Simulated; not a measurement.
Data sheet: Cu (DFT)

Cu:
```xyz
1
Lattice="0.0000 1.7590 1.7590 1.7590 0.0000 1.7590 1.7590 1.7590 0.0000" Properties=species:S:1:pos:R:3 pbc="T T T"
Cu     0.0000     0.0000     0.0000
```

Space group Fm-3m (No. 225), fcc (Cu type); conventional cell a = 3.5180 Å, b = 3.5180 Å, c = 3.5180 Å, α = 90.00°, β = 90.00°, γ = 90.00°.

Method: LDA in a plane-wave PAW code. Geometry: relaxed at this level of theory. Other levels are named where they apply.

### Cell and energy

- Volume per atom = 10.88 Å³
- Density = 9.69 g/cm³

### Electronic structure

* **Electronic character**: metallic (no gap)
* **Density of states at the Fermi level**: 0.29 states/eV per atom (mean over ±0.08 eV)

Measured values beside these (the calculation is for a static lattice, so differences also hold thermal and zero-point effects unless the basis says static lattice):

| quantity | measured | LDA | basis and source |
|---|---|---|---|
| a (Å) | 3.595 | 3.518 | static lattice; 0 K; as given in Gábor I. Csonka, John P. Perdew, Adrienn Ruzsinszky et al., Physical Review B (2009), arXiv:0903.4037 |

Symmetry was held in the LDA relaxation. The run is not spin-polarised.

Potentials: the earlier of the program's two PAW sets. The files were generated under PBE; for other functionals the program regenerates the frozen cores, and for LDA and PBEsol the local potential too.
